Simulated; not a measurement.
System: zinc-blende AlAs. Method: r²SCAN (PAW).

Settings: plane-wave cutoff 560 eV, 10×10×10 k mesh, Fermi–Dirac smearing 0.01 eV, scalar-relativistic PAW data made under PBE.

The volume scan:

```csv
V (Å³/atom),E − E_lowest (meV/atom)
21.508,21.73
21.965,9.32
22.423,2.25
22.880,0.00
23.338,2.09
23.796,8.08
24.253,17.60
```

**Question.** Fit the third-order Birch–Murnaghan equation and give B0 and B′.

**Answer.** V0 = 22.881 Å³/atom, B0 = 75.8 GPa, B′ = 4.2 (fit to the energies at full precision).

Measured, for comparison: bulk modulus 75 GPa (0 K value with the zero-point phonon effect removed; as tabulated in Mejia-Rodriguez and Trickey (2018), arXiv:1807.09216); equilibrium volume per atom 22.53 Å³/atom (static lattice: zero-point anharmonic expansion removed; as tabulated in Mejia-Rodriguez and Trickey (2018), arXiv:1807.09216). Computed (rounded) less measured: bulk modulus +1 %, equilibrium volume per atom +1.6 %.

Static lattice: no zero-point or thermal effects.
